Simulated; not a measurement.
In DFT-PBE with PAW potentials, Co$_{2}$Si in the orthorhombic phase (Pnma; Co on 4c, Co on 4c, Si on 4c) relaxes to a = 4.881 Å, b = 3.712 Å, c = 7.040 Å. Against the elements it lies at -0.44 eV/atom, with no fitted shifts.

Electronic character: metallic (no gap). The magnetic state found is ferromagnetic. The net moment is 0.19 μB per atom.

Measured, for comparison: ΔH_f (eV/atom) -0.39 [room temperature; 298 K; as given in Amanda Wang, Ryan Kingsbury, Matthew McDermott et al., Scientific Reports (2021), doi:10.1038/s41598-021-94550-5] against -0.44. The calculation is for a static lattice.

Symmetry was held in the PBE relaxation. Magnetic state: ferromagnetic, the only order run, not a proven ground state. The references are the lowest solids computed at this level, not always the standard phases.

Potentials: the earlier of the program's two PAW sets.
